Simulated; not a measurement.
# BSiH₄ (doublet): one geometry, many settings

What do other methods and options give for BSiH₄ (doublet) at this geometry, and how long do they take?

Computed with an electronic-structure code, Gaussian basis. Level: the settings change from run to run.

16 further runs of the same task are left out: 4 that didn't finish, 12 set aside as unsound or not needed.

## Step 1: The system

The geometry is a PBE0/def2-TZVP stationary point (not a proven minimum).

6 atoms, charge 0, spin multiplicity 2.

Atoms are counted from 1 here; the program's logs count them from 0.

Bond lengths: Si1–B2 1.922 Å, Si1–H3 1.484 Å, Si1–H4 1.484 Å, B2–H5 1.194 Å, B2–H6 1.194 Å. Angles: B2–Si1–H3 124.8°, B2–Si1–H4 124.8°, H3–Si1–H4 110.4°, Si1–B2–H5 119.7°, Si1–B2–H6 119.7°, H5–B2–H6 120.6°.

## Step 2: CISD/6-31G*

in.yaml

```yaml
crystal:
  periodic: [false, false, false]
  atoms:
    - {symbol: Si, position_ang: [0.000000, 0.000000, 0.562441]}
    - {symbol: B, position_ang: [0.000000, 0.000000, -1.359948]}
    - {symbol: H, position_ang: [0.000000, 1.218724, 1.409347]}
    - {symbol: H, position_ang: [0.000000, -1.218724, 1.409347]}
    - {symbol: H, position_ang: [0.000000, 1.037036, -1.952056]}
    - {symbol: H, position_ang: [0.000000, -1.037036, -1.952056]}
basis:
  gaussian: {orbitals: "6-31G*", fitting: {mean_field: def2-universal-jkfit}}
magnetization: {spin_polarized: false, initial_magnetization: 1}
correlation: {active_space: {ras: {orbitals: [5, 1, 30], electrons: 11, max_holes: 2, max_particles: 2}, fixed_orbitals: true}}
output: {forces: true}
```

Run with:

```console
$ dft run in.yaml --threads 1 --pin off --events-out ev --progress --plain --max-ram 2393MiB
```

Log:

```text
Functional definition: HF
  name "HF"
  cite "Fock, Z. Phys. 61, 126 (1930) doi:10.1007/BF01340294"
  parent pbe
  exchange = exact_x
  correlation = 0
275 factors; integrals over basis functions are off by at most 8.1e-2 eV
mean field evaluation 1: about -8593.9368 eV, gradient 1.2e1 eV
mean field evaluation 2: about -8594.7209 eV, gradient 3.8e0 eV
mean field evaluation 4: about -8594.8140 eV, gradient 3.9e-1 eV
mean field evaluation 8: about -8594.8170 eV, gradient 1.3e-6 eV
mean field -8594.81695698 eV, -315.8536973929 hartree, gradient 1.3e-6 eV, S^2 0.750000; 0 other end points of the search recorded, 0 dependent functions left out
reference -8594.81695698 eV, -315.8536973929 hartree; 12, 11 occupied and 30, 31 virtual orbitals, 275 factors
state -8599.40887484 eV, -316.0224472618 hartree
the calculation of the forces begins
Total energy: -8599.40887484 eV, -316.0224472618 hartree
Atom 0 at     0.000000     0.000000     0.562441 Å, force    -0.000000    -0.000000     0.299766 eV/Å
Atom 1 at     0.000000     0.000000    -1.359948 Å, force     0.000000     0.000000    -0.205763 eV/Å
Atom 2 at     0.000000     1.218724     1.409347 Å, force    -0.000000     0.028242    -0.017429 eV/Å
Atom 3 at     0.000000    -1.218724     1.409347 Å, force    -0.000000    -0.028242    -0.017429 eV/Å
Atom 4 at     0.000000     1.037036    -1.952056 Å, force    -0.000000    -0.028239    -0.029573 eV/Å
Atom 5 at     0.000000    -1.037036    -1.952056 Å, force    -0.000000     0.028239    -0.029573 eV/Å
Dipole moment:     0.000000    -0.000000     0.148922 e Å
```

Run time: 2.6 s. Hardware: 1 thread of AMD EPYC 7R43, shared host.

From the report: 17,779 determinants.

## Step 3: BCCD on UHF/cc-pVDZ

Edit in.yaml of step 2 so:

```diff
@@ -10,5 +10,4 @@
 basis:
-  gaussian: {orbitals: "6-31G*", fitting: {mean_field: def2-universal-jkfit}}
-magnetization: {spin_polarized: false, initial_magnetization: 1}
-correlation: {active_space: {ras: {orbitals: [5, 1, 30], electrons: 11, max_holes: 2, max_particles: 2}, fixed_orbitals: true}}
-output: {forces: true}
+  gaussian: {orbitals: cc-pVDZ}
+magnetization: {spin_polarized: true, initial_magnetization: 1}
+correlation: {method: bccd, electrons: outside_noble_gas}
```

Same command.

Log, cut to the lines that bear on the results:

```text
Functional definition: HF
  name "HF"
  cite "Fock, Z. Phys. 61, 126 (1930) doi:10.1007/BF01340294"
  parent pbe
[...]
486 factors; integrals over basis functions are off by at most 1.2e-3 eV
[...]
mean field -8595.42502492 eV, -315.8760434776 hartree, gradient 1.1e-6 eV, S^2 0.761407; 0 other end points of the search recorded, 0 dependent functions left out
6 core orbitals not correlated: weight in the atoms' cores, before any rotation towards them, 1.000 or more for the frozen orbitals, at most 0.000 for the correlated occupied ones
reference -8595.42502492 eV, -315.8760434776 hartree; 6, 5 occupied and 40, 41 virtual orbitals, 486 factors
second order -4.73339442 eV of doubles, -0.00000000 eV of singles
cycle   1  -5.55919582 eV  change   -8.3e-1 eV  update   6.7e-2
[...]
cycle  10  -5.83603937 eV  change   -7.2e-7 eV  update   8.4e-6
Total energy: -8601.26106430 eV, -316.0905139687 hartree
```

Run time: 1.6 s. Hardware: 1 thread of AMD EPYC 7R43, shared host.

From the report: ⟨S²⟩ of the determinant 0.761 (pure doublet: 0.75); correlation -5.8360 eV; largest double amplitude 0.03.

## Step 4: CCSDT on UHF/6-31G*

Edit in.yaml of step 3 so:

```diff
@@ -10,4 +10,4 @@
 basis:
-  gaussian: {orbitals: cc-pVDZ}
+  gaussian: {orbitals: "6-31G*"}
 magnetization: {spin_polarized: true, initial_magnetization: 1}
-correlation: {method: bccd, electrons: outside_noble_gas}
+correlation: {method: ccsdt, electrons: valence}
```

Launched as before.

Log, cut to the lines that bear on the results:

```text
Functional definition: HF
  name "HF"
  cite "Fock, Z. Phys. 61, 126 (1930) doi:10.1007/BF01340294"
  parent pbe
[...]
792 factors; integrals over basis functions are off by at most 1.9e-7 eV
[...]
mean field -8594.88862402 eV, -315.8563311078 hartree, gradient 2.0e-6 eV, S^2 0.761060; 0 other end points of the search recorded, 0 dependent functions left out
6 core orbitals not correlated: weight in the atoms' cores, before any rotation towards them, 1.000 or more for the frozen orbitals, at most 0.000 for the correlated occupied ones
reference -8594.88862402 eV, -315.8563311078 hartree; 6, 5 occupied and 30, 31 virtual orbitals, 792 factors
second order -3.89763288 eV of doubles, -0.00000000 eV of singles
cycle   1  -4.56004499 eV  change   -6.6e-1 eV  update   7.4e-2
[...]
cycle  15  -5.00625592 eV  change    5.1e-7 eV  update   3.0e-7
Total energy: -8599.89487994 eV, -316.0403076196 hartree
```

Run time: 7 s. Hardware: 1 thread of AMD EPYC 7R43, shared host.

From the report: ⟨S²⟩ of the determinant 0.761 (pure doublet: 0.75); correlation -5.0063 eV; T1 0.017; largest double amplitude 0.04.

## Step 5: CISD/cc-pVDZ

Edit in.yaml of step 4 so:

```diff
@@ -10,4 +10,5 @@
 basis:
-  gaussian: {orbitals: "6-31G*"}
-magnetization: {spin_polarized: true, initial_magnetization: 1}
-correlation: {method: ccsdt, electrons: valence}
+  gaussian: {orbitals: cc-pVDZ, point_charges: [{charge: -0.50, position_ang: [4.568, -0.460, 0.918]}]}
+magnetization: {spin_polarized: false, initial_magnetization: 1}
+correlation: {active_space: {ras: {orbitals: [5, 1, 40], electrons: 11, max_holes: 2, max_particles: 2}, fixed_orbitals: true}}
+scf: {lower_state_search: full}
```

Same command.

Log:

```text
Functional definition: HF
  name "HF"
  cite "Fock, Z. Phys. 61, 126 (1930) doi:10.1007/BF01340294"
  parent pbe
  exchange = exact_x
  correlation = 0
486 factors; integrals over basis functions are off by at most 1.2e-3 eV
mean field evaluation 1: about -8594.2830 eV, gradient 1.4e1 eV
mean field evaluation 2: about -8594.3222 eV, gradient 1.4e1 eV
mean field evaluation 4: about -8595.3770 eV, gradient 1.3e0 eV
mean field evaluation 8: about -8595.3968 eV, gradient 7.5e-2 eV
mean field evaluation 16: about -8534.3557 eV, gradient 4.3e1 eV
mean field evaluation 32: about -8595.3969 eV, gradient 2.9e-3 eV
mean field evaluation 64: about -8595.3969 eV, gradient 2.2e-6 eV
mean field evaluation 96: about -8595.3969 eV, gradient 1.4e-6 eV
mean field -8595.39694027 eV, -315.8750113857 hartree, gradient 4.2e-6 eV, S^2 0.750000; 5 other end points of the search recorded, 0 dependent functions left out
reference -8595.39694027 eV, -315.8750113857 hartree; 12, 11 occupied and 40, 41 virtual orbitals, 486 factors
state -8600.86544434 eV, -316.0759752033 hartree
Total energy: -8600.86544434 eV, -316.0759752033 hartree
```

Run time: 3.7 s. Hardware: 1 thread of AMD EPYC 7R43, shared host.

From the report: 105,046 determinants.

## Step 6: CISD/cc-pVDZ

Edit in.yaml of step 5 so:

```diff
@@ -10,5 +10,5 @@
 basis:
-  gaussian: {orbitals: cc-pVDZ, point_charges: [{charge: -0.50, position_ang: [4.568, -0.460, 0.918]}]}
+  gaussian: {orbitals: cc-pVDZ}
 magnetization: {spin_polarized: false, initial_magnetization: 1}
-correlation: {active_space: {ras: {orbitals: [5, 1, 40], electrons: 11, max_holes: 2, max_particles: 2}, fixed_orbitals: true}}
-scf: {lower_state_search: full}
+correlation: {active_space: {ras: {orbitals: [11, 1, 40], electrons: 23, max_holes: 2, max_particles: 2}, fixed_orbitals: true}}
+scf: {lower_state_search: off}
```

Same command.

Log:

```text
Functional definition: HF
  name "HF"
  cite "Fock, Z. Phys. 61, 126 (1930) doi:10.1007/BF01340294"
  parent pbe
  exchange = exact_x
  correlation = 0
these checks for a lower state are left out or cut short: stability, starts, cluster_reference, orbital_swaps, neighbouring_geometries, increment
486 factors; integrals over basis functions are off by at most 1.2e-3 eV
mean field evaluation 1: about -8594.2568 eV, gradient 1.3e1 eV
mean field evaluation 2: about -8594.2958 eV, gradient 1.3e1 eV
mean field evaluation 4: about -8595.3298 eV, gradient 1.2e0 eV
mean field evaluation 8: about -8595.3485 eV, gradient 6.6e-2 eV
mean field -8595.34859581 eV, -315.8732347596 hartree, gradient 2.8e-6 eV, S^2 0.750000; 0 other end points of the search recorded, 0 dependent functions left out
reference -8595.34859581 eV, -315.8732347596 hartree; 12, 11 occupied and 40, 41 virtual orbitals, 486 factors
state -8601.01929372 eV, -316.0816290638 hartree
Total energy: -8601.01929372 eV, -316.0816290638 hartree
Checks for a lower state left out: stability, starts, cluster_reference, orbital_swaps, neighbouring_geometries, increment
```

It took 37 s on 1 thread of AMD EPYC 7R43, shared host.

From the report: 138,202 determinants.

## Step 7: All runs side by side

Where basis and cores are those of an earlier UCCSDT(Q)/cc-pVDZ run (-8601.4500 eV), and the state is the same kind, the miss against it is given.

```tsv
level	correlated	functions	energy (eV)	from UCCSDT(Q) (meV)	time
CISD/6-31G*	outside noble gas	42	-8599.4089		2.6 s
BCCD on UHF/cc-pVDZ	outside noble gas	52	-8601.2611	188.9	1.6 s
CCSDT on UHF/6-31G*	valence	42	-8599.8949		7 s
CISD/cc-pVDZ (beside a point charge)	outside noble gas	52	-8600.8654		3.7 s
CISD/cc-pVDZ	all	52	-8601.0193		37 s
```

## Step 8: Results

| quantity | value |
| --- | --- |
| runs | 5 |
| quickest | BCCD on UHF/cc-pVDZ, 1.6 s |
| slowest | CISD/cc-pVDZ, 37 s |

What this shows: Total energies in different bases, with other cores or another treatment of relativity can't be set against each other. CISD/cc-pVDZ took 23 times as long as BCCD on UHF/cc-pVDZ; the jobs differ in more than the method.
